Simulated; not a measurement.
# C₃H₈S₂: one molecule under many settings

Aim: run C₃H₈S₂ under a spread of inputs, and see what each costs and gives.

Method: the settings change from run to run; program: unnamed code, Gaussian basis.

### 1 The molecule

An earlier PBE0-D4 in a triple-zeta def2 set relaxation fixed the geometry.

SMILES `SCCCS`, 13 atoms, charge 0, spin multiplicity 1.

Atoms are counted from 1 here; the program's logs count them from 0.

Bond lengths: S1–C2 1.815 Å, S1–H6 1.343 Å, C2–C3 1.520 Å, C2–H7 1.094 Å, C2–H8 1.091 Å, C3–C4 1.516 Å, C3–H9 1.095 Å, C3–H10 1.095 Å, C4–S5 1.810 Å, C4–H11 1.090 Å, C4–H12 1.094 Å, S5–H13 1.343 Å. Angles: C2–S1–H6 96.6°, S1–C2–C3 115.0°, S1–C2–H7 104.3°, S1–C2–H8 108.8°, C3–C2–H7 110.6°, C3–C2–H8 110.8°, H7–C2–H8 106.8°, C2–C3–C4 113.3°, C2–C3–H9 109.4°, C2–C3–H10 108.8°, C4–C3–H9 109.6°, C4–C3–H10 109.2°, H9–C3–H10 106.3°, C3–C4–S5 113.9°, C3–C4–H11 111.0°, C3–C4–H12 110.3°, S5–C4–H11 109.7°, S5–C4–H12 104.4° and more.

### 2 revPBE0/cc-pVDZ

Options: charge +1, multiplicity 2, high accuracy.

The input, in.yaml:

```yaml
crystal:
  periodic: [false, false, false]
  atoms:
    - {symbol: S, position_ang: [-2.240265, -0.357738, 0.793024]}
    - {symbol: C, position_ang: [-0.504818, -0.788905, 1.101507]}
    - {symbol: C, position_ang: [0.510517, 0.062455, 0.356201]}
    - {symbol: C, position_ang: [0.430698, -0.090689, -1.150212]}
    - {symbol: S, position_ang: [1.650575, 0.894537, -2.053999]}
    - {symbol: H, position_ang: [-2.202044, 0.856345, 1.365610]}
    - {symbol: H, position_ang: [-0.427599, -1.836203, 0.795625]}
    - {symbol: H, position_ang: [-0.320630, -0.759024, 2.176394]}
    - {symbol: H, position_ang: [0.371546, 1.114566, 0.626267]}
    - {symbol: H, position_ang: [1.516107, -0.211283, 0.692548]}
    - {symbol: H, position_ang: [-0.570585, 0.140955, -1.514786]}
    - {symbol: H, position_ang: [0.646141, -1.123495, -1.439064]}
    - {symbol: H, position_ang: [1.140338, 2.098491, -1.749126]}
basis:
  gaussian: {orbitals: cc-pVDZ}
total_charge: 1
magnetization: {spin_polarized: true, initial_magnetization: 1}
hamiltonian: {xc: {name: revPBE0}}
accuracy: high
output: {forces: true}
```

Launch:

```console
$ dft run in.yaml --threads 4 --pin off --events-out ev --progress --plain --max-ram 10444MiB
```

The log of the run:

```text
Functional definition: revPBE0
  name "revPBE0"
  cite "Zhang & Yang, Phys. Rev. Lett. 80, 890 (1998) doi:10.1103/PhysRevLett.80.890"
  cite "Adamo & Barone, J. Chem. Phys. 110, 6158 (1999) doi:10.1063/1.478522"
  cite "Perdew, Burke & Ernzerhof, Phys. Rev. Lett. 77, 3865 (1996) doi:10.1103/PhysRevLett.77.3865"
  parameter a = 0.25
  parameter kappa = 1.245
  parameter beta = 0.06672455060314922
  exchange = (1 - a)*pbe_x(kappa = kappa, mu = beta*pi^2/3) + a*exact_x
  correlation = pbe_c(beta = beta)
2917 factors; integrals over basis functions are off by at most 8.5e-9 eV
mean field evaluation 1: about -24887.5256 eV, gradient 4.8e1 eV
mean field evaluation 2: about -24864.6853 eV, gradient 7.6e1 eV
mean field evaluation 4: about -24898.6638 eV, gradient 8.0e0 eV
mean field evaluation 8: about -24899.1311 eV, gradient 6.0e-1 eV
mean field evaluation 16: about -24899.4573 eV, gradient 2.8e-3 eV
mean field -24899.45733146 eV, -915.0381794730 hartree, gradient 5.2e-8 eV, S^2 0.753868; 0 other end points of the search recorded, 0 dependent functions left out
the calculation of the forces begins
reference -24899.45733462 eV, -915.0381795890 hartree; 29, 28 occupied and 89, 90 virtual orbitals, 2917 factors
Total energy: -24899.45733462 eV, -915.0381795890 hartree
Atom 0 at    -2.240265    -0.357738     0.793024 Å, force     0.171063    -0.419013    -0.152415 eV/Å
Atom 1 at    -0.504818    -0.788905     1.101507 Å, force    -0.440644    -0.425863    -0.442394 eV/Å
Atom 2 at     0.510517     0.062455     0.356201 Å, force     0.427090     0.697630     0.211563 eV/Å
Atom 3 at     0.430698    -0.090689    -1.150212 Å, force     0.388837    -0.337667    -0.321591 eV/Å
Atom 4 at     1.650575     0.894537    -2.053999 Å, force    -0.109422    -0.541711     0.088722 eV/Å
Atom 5 at    -2.202044     0.856345     1.365610 Å, force    -0.047143     0.447405     0.190662 eV/Å
Atom 6 at    -0.427599    -1.836203     0.795625 Å, force    -0.028544    -0.280011    -0.037642 eV/Å
Atom 7 at    -0.320630    -0.759024     2.176394 Å, force     0.053574     0.189538     0.391740 eV/Å
Atom 8 at     0.371546     1.114566     0.626267 Å, force     0.004113     0.271437     0.125197 eV/Å
Atom 9 at     1.516107    -0.211283     0.692548 Å, force     0.183426    -0.113472     0.208488 eV/Å
Atom 10 at    -0.570585     0.140955    -1.514786 Å, force    -0.561663     0.268546    -0.231514 eV/Å
Atom 11 at     0.646141    -1.123495    -1.439064 Å, force     0.074462    -0.234286    -0.148043 eV/Å
Atom 12 at     1.140338     2.098491    -1.749126 Å, force    -0.115148     0.477466     0.117227 eV/Å
Dipole moment:     0.031447     0.246108     0.166937 e Å
```

Wall time 6.5 s (4 threads of Intel Xeon 6975P-C, shared host); peak memory 0.86 GiB.

Largest force 0.845 eV/Å, ⟨S²⟩ 0.754.

### 3 SVWN5/aug-cc-pVDZ

This run has high accuracy.

Edit in.yaml of step 2 so:

```diff
@@ -17,7 +17,4 @@
 basis:
-  gaussian: {orbitals: cc-pVDZ}
-total_charge: 1
-magnetization: {spin_polarized: true, initial_magnetization: 1}
-hamiltonian: {xc: {name: revPBE0}}
+  gaussian: {orbitals: aug-cc-pVDZ}
+hamiltonian: {xc: {name: SVWN5}}
 accuracy: high
-output: {forces: true}
```

The command is unchanged.

The log of the run:

```text
Functional definition: SVWN5
  name "SVWN5"
  cite "Dirac, Proc. Camb. Phil. Soc. 26, 376 (1930) doi:10.1017/S0305004100016108"
  cite "Slater, Phys. Rev. 81, 385 (1951) doi:10.1103/PhysRev.81.385"
  cite "Vosko, Wilk & Nusair, Can. J. Phys. 58, 1200 (1980) doi:10.1139/p80-159"
  exchange = slater_x
  correlation = vwn5_c
3883 factors; integrals over basis functions are off by at most 3.5e-9 eV
mean field evaluation 1: about -24788.2210 eV, gradient 8.7e1 eV
mean field evaluation 2: about -24636.5807 eV, gradient 2.2e2 eV
mean field evaluation 4: about -24806.8936 eV, gradient 1.5e1 eV
mean field evaluation 8: about -24807.5696 eV, gradient 2.5e-1 eV
mean field evaluation 16: about -24807.5698 eV, gradient 6.8e-5 eV
mean field -24807.56976605 eV, -911.6613737275 hartree, gradient 1.2e-8 eV, S^2 0.000000; 0 other end points of the search recorded, 0 dependent functions left out
reference -24807.56977422 eV, -911.6613740278 hartree; 29, 29 occupied and 166, 166 virtual orbitals, 3883 factors
Total energy: -24807.56977422 eV, -911.6613740278 hartree
```

It took 4.4 s on 4 threads of Intel Xeon 6975P-C, shared host; peak memory 1.1 GiB.

### 4 r2SCANh/ANO-RCC-VTZP

This run has charge -1, multiplicity 2, atoms shaken by 0.03 Å, density fitting with cc-pVTZ-jkfit, D4 dispersion, high accuracy.

The input, in.yaml:

```yaml
crystal:
  periodic: [false, false, false]
  atoms:
    - {symbol: S, position_ang: [-2.270433, -0.341592, 0.856418]}
    - {symbol: C, position_ang: [-0.518658, -0.781772, 1.051100]}
    - {symbol: C, position_ang: [0.536617, 0.066736, 0.357880]}
    - {symbol: C, position_ang: [0.433839, -0.086894, -1.170236]}
    - {symbol: S, position_ang: [1.671308, 0.919641, -2.082753]}
    - {symbol: H, position_ang: [-2.206161, 0.839510, 1.390469]}
    - {symbol: H, position_ang: [-0.447299, -1.857114, 0.796801]}
    - {symbol: H, position_ang: [-0.334310, -0.775454, 2.167644]}
    - {symbol: H, position_ang: [0.383884, 1.085225, 0.671048]}
    - {symbol: H, position_ang: [1.527152, -0.210721, 0.683720]}
    - {symbol: H, position_ang: [-0.538749, 0.152435, -1.477038]}
    - {symbol: H, position_ang: [0.640466, -1.117936, -1.405118]}
    - {symbol: H, position_ang: [1.160919, 2.115276, -1.763069]}
basis:
  gaussian: {orbitals: ANO-RCC-VTZP, fitting: {mean_field: cc-pVTZ-jkfit}}
total_charge: -1
magnetization: {spin_polarized: true, initial_magnetization: 1}
hamiltonian: {xc: {name: r2SCANh}, dispersion: d4}
accuracy: high
```

Same command.

The log of the run:

```text
Functional definition: r2SCANh
  name "r2SCANh"
  cite "Bursch, Neugebauer, Ehlert & Grimme, J. Chem. Phys. 156, 134105 (2022) doi:10.1063/5.0086040"
  cite "Furness, Kaplan, Ning, Perdew & Sun, J. Phys. Chem. Lett. 11, 8208 (2020) doi:10.1021/acs.jpclett.0c02405"
  cite "Furness, Kaplan, Ning, Perdew & Sun, J. Phys. Chem. Lett. 11, 9248 (2020) doi:10.1021/acs.jpclett.0c03077"
  parent r2scan
  parameter a = 0.1
  parameter k0 = 0.174
  parameter k1 = 0.065
  parameter a1 = 4.9479
  exchange = (1 - a)*r2scan_x(k0 = k0, k1 = k1, a1 = a1) + a*exact_x
  correlation = r2scan_c
719 factors; integrals over basis functions are off by at most 4.3e-1 eV
mean field evaluation 1: about -24965.6561 eV, gradient 3.0e1 eV
mean field evaluation 2: about -24960.1951 eV, gradient 4.4e1 eV
mean field evaluation 4: about -24970.7202 eV, gradient 2.4e0 eV
mean field evaluation 8: about -24970.7665 eV, gradient 1.6e-1 eV
mean field evaluation 16: about -24970.7733 eV, gradient 1.3e-1 eV
mean field evaluation 32: about -24970.4936 eV, gradient 2.5e0 eV
mean field evaluation 64: about -24970.6252 eV, gradient 5.0e-1 eV
mean field -24970.77876189 eV, -917.6591936979 hartree, gradient 5.9e-8 eV, S^2 0.750439; 10 other end points of the search recorded, 0 dependent functions left out
reference -24970.77878424 eV, -917.6591945192 hartree; 30, 29 occupied and 240, 241 virtual orbitals, 719 factors
Total energy: -24970.87102619 eV, -917.6625843483 hartree
Relativity: scalar
```

Run time: 100 s. Hardware: 4 threads of Intel Xeon 6975P-C, shared host; peak memory 1.8 GiB.

⟨S²⟩ 0.750.

### 5 r2SCAN/aug-pcseg-2

Options: unrestricted orbitals, atoms shaken by 0.08 Å, density fitting with def2-universal-jkfit, D4 dispersion.

The input, in.yaml:

```yaml
crystal:
  periodic: [false, false, false]
  atoms:
    - {symbol: S, position_ang: [-2.356053, -0.207797, 0.847306]}
    - {symbol: C, position_ang: [-0.600700, -0.810841, 0.963206]}
    - {symbol: C, position_ang: [0.495367, 0.124803, 0.398515]}
    - {symbol: C, position_ang: [0.380472, -0.174299, -1.246656]}
    - {symbol: S, position_ang: [1.715346, 0.863512, -1.989559]}
    - {symbol: H, position_ang: [-2.210842, 0.774321, 1.237084]}
    - {symbol: H, position_ang: [-0.405178, -1.868894, 0.873891]}
    - {symbol: H, position_ang: [-0.425530, -0.883514, 2.160541]}
    - {symbol: H, position_ang: [0.264469, 1.006037, 0.638894]}
    - {symbol: H, position_ang: [1.438132, -0.235104, 0.570107]}
    - {symbol: H, position_ang: [-0.558672, -0.002907, -1.455482]}
    - {symbol: H, position_ang: [0.673181, -1.157677, -1.376657]}
    - {symbol: H, position_ang: [1.025360, 2.022304, -1.796190]}
basis:
  gaussian: {orbitals: aug-pcseg-2, fitting: {mean_field: def2-universal-jkfit}}
magnetization: {spin_polarized: true, initial_magnetization: 0}
hamiltonian: {xc: {name: r2SCAN}, dispersion: d4}
output: {forces: true}
```

Launched as before.

The log of the run:

```text
Functional definition: r2SCAN
  name "r2SCAN"
  cite "Furness, Kaplan, Ning, Perdew & Sun, J. Phys. Chem. Lett. 11, 8208 (2020) doi:10.1021/acs.jpclett.0c02405"
  cite "Furness, Kaplan, Ning, Perdew & Sun, J. Phys. Chem. Lett. 11, 9248 (2020) doi:10.1021/acs.jpclett.0c03077"
  parent r2scan
  parameter k0 = 0.174
  parameter k1 = 0.065
  parameter a1 = 4.9479
  exchange = r2scan_x(k0 = k0, k1 = k1, a1 = a1)
  correlation = r2scan_c
625 factors; integrals over basis functions are off by at most 1.2e0 eV
mean field evaluation 1: about -24892.8859 eV, gradient 5.4e1 eV
mean field evaluation 2: about -24835.4979 eV, gradient 1.1e2 eV
mean field evaluation 4: about -24907.1800 eV, gradient 6.6e0 eV
mean field evaluation 8: about -24907.4032 eV, gradient 1.8e-1 eV
mean field evaluation 16: about -24907.4034 eV, gradient 2.6e-5 eV
mean field -24907.40335818 eV, -915.3301905689 hartree, gradient 2.6e-5 eV, S^2 0.000000; 0 other end points of the search recorded, 0 dependent functions left out
the calculation of the forces begins
reference -24907.40339497 eV, -915.3301919206 hartree; 29, 29 occupied and 393, 393 virtual orbitals, 625 factors
Total energy: -24907.48052002 eV, -915.3330262142 hartree
Atom 0 at    -2.356053    -0.207797     0.847306 Å, force    -1.676960   -15.069934    -6.374077 eV/Å
Atom 1 at    -0.600700    -0.810841     0.963206 Å, force     1.085644     0.896537     4.987380 eV/Å
Atom 2 at     0.495367     0.124803     0.398515 Å, force    -2.348016    -8.592556    -5.139272 eV/Å
Atom 3 at     0.380472    -0.174299    -1.246656 Å, force     5.288400     2.331388     4.244680 eV/Å
Atom 4 at     1.715346     0.863512    -1.989559 Å, force    -1.131113     0.264036    -0.395249 eV/Å
Atom 5 at    -2.210842     0.774321     1.237084 Å, force     2.519120    14.179664     5.815770 eV/Å
Atom 6 at    -0.405178    -1.868894     0.873891 Å, force    -0.722169    -0.348849    -1.364874 eV/Å
Atom 7 at    -0.425530    -0.883514     2.160541 Å, force    -0.368144     0.707891    -2.129155 eV/Å
Atom 8 at     0.264469     1.006037     0.638894 Å, force    -1.156809     7.227047     1.611463 eV/Å
Atom 9 at     1.438132    -0.235104     0.570107 Å, force     2.289362    -0.450361     1.250420 eV/Å
Atom 10 at    -0.558672    -0.002907    -1.455482 Å, force    -4.645449     1.104322    -2.019038 eV/Å
Atom 11 at     0.673181    -1.157677    -1.376657 Å, force     0.438341    -1.957063    -0.357717 eV/Å
Atom 12 at     1.025360     2.022304    -1.796190 Å, force     0.427792    -0.292122    -0.130331 eV/Å
Dipole moment:     0.047998    -0.009650     0.285570 e Å
```

It took 10 s on 4 threads of Intel Xeon 6975P-C, shared host; peak memory 1.1 GiB.

Largest force 16.448 eV/Å, dipole 1.39 D, ⟨S²⟩ 0.000.

### 6 RPA/pcseg-2

This run has atoms shaken by 0.03 Å, correlated electrons set to all.

The input, in.yaml:

```yaml
crystal:
  periodic: [false, false, false]
  atoms:
    - {symbol: S, position_ang: [-2.238037, -0.336140, 0.770469]}
    - {symbol: C, position_ang: [-0.486327, -0.794144, 1.079838]}
    - {symbol: C, position_ang: [0.510991, 0.084317, 0.380900]}
    - {symbol: C, position_ang: [0.412997, -0.080087, -1.118970]}
    - {symbol: S, position_ang: [1.645246, 0.904020, -2.066086]}
    - {symbol: H, position_ang: [-2.169298, 0.829536, 1.331419]}
    - {symbol: H, position_ang: [-0.394785, -1.864417, 0.753965]}
    - {symbol: H, position_ang: [-0.367617, -0.757044, 2.160553]}
    - {symbol: H, position_ang: [0.401195, 1.127117, 0.662948]}
    - {symbol: H, position_ang: [1.490581, -0.263677, 0.695031]}
    - {symbol: H, position_ang: [-0.605298, 0.113800, -1.578387]}
    - {symbol: H, position_ang: [0.609726, -1.099784, -1.430153]}
    - {symbol: H, position_ang: [1.090112, 2.149339, -1.776373]}
basis:
  gaussian: {orbitals: pcseg-2}
hamiltonian: {xc: {name: PBE0}}
correlation: {method: rpa, electrons: all}
```

Launched as before.

The log of the run:

```text
Functional definition: PBE0
  name "PBE0"
  cite "Adamo & Barone, J. Chem. Phys. 110, 6158 (1999) doi:10.1063/1.478522"
  cite "Perdew, Burke & Ernzerhof, Phys. Rev. Lett. 77, 3865 (1996) doi:10.1103/PhysRevLett.77.3865"
  parent pbe
  parameter a = 0.25
  parameter kappa = 0.804
  parameter beta = 0.06672455060314922
  exchange = (1 - a)*pbe_x(kappa = kappa, mu = beta*pi^2/3) + a*exact_x
  correlation = pbe_c(beta = beta)
1595 factors; integrals over basis functions are off by at most 1.0e-3 eV
mean field evaluation 1: about -24893.4279 eV, gradient 6.2e1 eV
mean field evaluation 2: about -24893.7029 eV, gradient 6.2e1 eV
mean field evaluation 4: about -24902.7941 eV, gradient 7.9e0 eV
mean field evaluation 8: about -24902.9529 eV, gradient 6.5e-1 eV
mean field evaluation 16: about -24902.9538 eV, gradient 3.8e-4 eV
mean field -24902.95384397 eV, -915.1666739374 hartree, gradient 3.2e-6 eV, S^2 0.000000; 0 other end points of the search recorded, 0 dependent functions left out
reference -24853.43361915 eV, -913.3468392415 hartree; 29, 29 occupied and 241, 241 virtual orbitals, 1595 factors
Total energy: -24894.80471488 eV, -914.8671989671 hartree
```

Run time: 6 s. Hardware: 4 threads of Intel Xeon 6975P-C, shared host; peak memory 0.78 GiB.

### 7 B2GP-PLYP/aug-cc-pVDZ

The input, in.yaml:

```yaml
crystal:
  periodic: [false, false, false]
  atoms:
    - {symbol: S, position_ang: [-2.240265, -0.357738, 0.793024]}
    - {symbol: C, position_ang: [-0.504818, -0.788905, 1.101507]}
    - {symbol: C, position_ang: [0.510517, 0.062455, 0.356201]}
    - {symbol: C, position_ang: [0.430698, -0.090689, -1.150212]}
    - {symbol: S, position_ang: [1.650575, 0.894537, -2.053999]}
    - {symbol: H, position_ang: [-2.202044, 0.856345, 1.365610]}
    - {symbol: H, position_ang: [-0.427599, -1.836203, 0.795625]}
    - {symbol: H, position_ang: [-0.320630, -0.759024, 2.176394]}
    - {symbol: H, position_ang: [0.371546, 1.114566, 0.626267]}
    - {symbol: H, position_ang: [1.516107, -0.211283, 0.692548]}
    - {symbol: H, position_ang: [-0.570585, 0.140955, -1.514786]}
    - {symbol: H, position_ang: [0.646141, -1.123495, -1.439064]}
    - {symbol: H, position_ang: [1.140338, 2.098491, -1.749126]}
basis:
  gaussian: {orbitals: aug-cc-pVDZ}
hamiltonian: {xc: {name: B2GP-PLYP}}
```

Launched as before.

The log of the run:

```text
Functional definition: B2GP-PLYP
  name "B2GP-PLYP"
  cite "Karton, Tarnopolsky, Lamère, Schatz & Martin, J. Phys. Chem. A 112, 12868 (2008) doi:10.1021/jp801805p"
  cite "Becke, Phys. Rev. A 38, 3098 (1988) doi:10.1103/PhysRevA.38.3098"
  cite "Lee, Yang & Parr, Phys. Rev. B 37, 785 (1988) doi:10.1103/PhysRevB.37.785"
  parameter a = 0.65
  parameter c = 0.36
  exchange = (1 - a)*b88_x + a*exact_x
  correlation = (1 - c)*lyp_c + c*(mp2_os + mp2_ss)
1946 factors; integrals over basis functions are off by at most 9.5e-4 eV
mean field evaluation 1: about -24884.5825 eV, gradient 4.5e1 eV
mean field evaluation 2: about -24884.6231 eV, gradient 4.5e1 eV
mean field evaluation 4: about -24889.8279 eV, gradient 3.6e0 eV
mean field evaluation 8: about -24889.8720 eV, gradient 2.0e-1 eV
mean field evaluation 16: about -24889.8722 eV, gradient 7.7e-5 eV
mean field -24889.87215071 eV, -914.6859305775 hartree, gradient 7.5e-6 eV, S^2 0.000000; 0 other end points of the search recorded, 0 dependent functions left out
13 core orbitals not correlated: weight in the atoms' cores, before any rotation towards them, 1.000 or more for the frozen orbitals, at most 0.000 for the correlated occupied ones
reference -24889.87232082 eV, -914.6859368289 hartree; 16, 16 occupied and 166, 166 virtual orbitals, 1946 factors
second order -23.41722992 eV of doubles, -0.00000000 eV of singles
Total energy: -24898.30252360 eV, -914.9957410665 hartree
```

It took 3.6 s on 4 threads of Intel Xeon 6975P-C, shared host; peak memory 0.67 GiB.

### 8 B97/ANO-RCC-VTZP

Edit in.yaml of step 7 so:

```diff
@@ -17,3 +17,4 @@
 basis:
-  gaussian: {orbitals: aug-cc-pVDZ}
-hamiltonian: {xc: {name: B2GP-PLYP}}
+  gaussian: {orbitals: ANO-RCC-VTZP}
+hamiltonian: {xc: {name: B97}}
+output: {forces: true}
```

Launched as before.

The log of the run:

```text
Functional definition: B97
  name "B97"
  cite "Becke, J. Chem. Phys. 107, 8554 (1997) doi:10.1063/1.475007"
  parameter cx = 0.1943
  parameter cx0 = 0.8094
  parameter cx1 = 0.5073
  parameter cx2 = 0.7481
  parameter css0 = 0.1737
  parameter css1 = 2.3487
  parameter css2 = -2.4868
  parameter cos0 = 0.9454
  parameter cos1 = 0.7471
  parameter cos2 = -4.5961
  exchange = spin_sum(e_x_unif_s*poly(b97_u_x, cx0, cx1, cx2)) + cx*exact_x
  correlation = spin_sum(e_c_pw_same_spin*poly(b97_u_same, css0, css1, css2))
      + integral(e_c_pw_opposite_spin*poly(b97_u_opposite, cos0, cos1, cos2))
1797 factors; their error is unknown
mean field evaluation 1: about -24962.1730 eV, gradient 6.2e1 eV
mean field evaluation 2: about -24949.8767 eV, gradient 9.0e1 eV
mean field evaluation 4: about -24971.3543 eV, gradient 3.1e0 eV
mean field evaluation 8: about -24971.3838 eV, gradient 4.3e-2 eV
mean field evaluation 16: about -24971.4737 eV, gradient 1.7e-4 eV
mean field -24971.47371715 eV, -917.6847328325 hartree, gradient 2.4e-5 eV, S^2 0.000000; 0 other end points of the search recorded, 0 dependent functions left out
the calculation of the forces begins
reference -24971.47376148 eV, -917.6847344617 hartree; 29, 29 occupied and 241, 241 virtual orbitals, 1797 factors
Total energy: -24971.47376148 eV, -917.6847344617 hartree
Relativity: scalar
Atom 0 at    -2.240265    -0.357738     0.793024 Å, force    -0.446951     0.027573    -0.047770 eV/Å
Atom 1 at    -0.504818    -0.788905     1.101507 Å, force     0.172778    -0.275976     0.228265 eV/Å
Atom 2 at     0.510517     0.062455     0.356201 Å, force     0.211348     0.184321     0.154595 eV/Å
Atom 3 at     0.430698    -0.090689    -1.150212 Å, force    -0.253724    -0.244523    -0.119498 eV/Å
Atom 4 at     1.650575     0.894537    -2.053999 Å, force     0.310357     0.181068    -0.267986 eV/Å
Atom 5 at    -2.202044     0.856345     1.365610 Å, force    -0.022942     0.068473     0.032728 eV/Å
Atom 6 at    -0.427599    -1.836203     0.795625 Å, force    -0.001878    -0.013839     0.006434 eV/Å
Atom 7 at    -0.320630    -0.759024     2.176394 Å, force     0.002686    -0.001833     0.011533 eV/Å
Atom 8 at     0.371546     1.114566     0.626267 Å, force     0.004906     0.011170     0.010076 eV/Å
Atom 9 at     1.516107    -0.211283     0.692548 Å, force     0.012082    -0.006901     0.016822 eV/Å
Atom 10 at    -0.570585     0.140955    -1.514786 Å, force     0.017503     0.002961    -0.018818 eV/Å
Atom 11 at     0.646141    -1.123495    -1.439064 Å, force     0.005225    -0.009913    -0.009650 eV/Å
Atom 12 at     1.140338     2.098491    -1.749126 Å, force    -0.011389     0.077419     0.003268 eV/Å
Dipole moment:     0.033476     0.008889     0.313659 e Å
```

Run time: 11 s. Hardware: 4 threads of Intel Xeon 6975P-C, shared host; peak memory 1.3 GiB.

Largest force 0.450 eV/Å, dipole 1.52 D.

(Part 1 of 2 ends here.)
